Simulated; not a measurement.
A calculation on rock-salt ScN returned lattice constant a 4.466 Å, bulk modulus 213 GPa.

For reference: lattice constant a 4.501 Å (measured, room temperature, no zero-point or thermal correction, our sources range from 4.500 to 4.520; as tabulated in Ekuma et al. (2012), arXiv:1206.4277).

**Question.** Which level of theory produced these numbers?
(A) LDA
(B) Hartree–Fock
(C) PBEsol
(D) revPBE

**Answer.** C, PBEsol

The others give: revPBE 4.536 Å, 189 GPa; LDA 4.428 Å, 228 GPa; Hartree–Fock 4.562 Å, 218 GPa.

Unless a cell is named, each level is at its own relaxed cell (Hartree–Fock 11.87, LDA 10.85, PBEsol 11.13, revPBE 11.67 Å³/atom).

The program's density-functional and Hartree–Fock values are scalar-relativistic unless marked +SOC, with PAW data made under PBE.
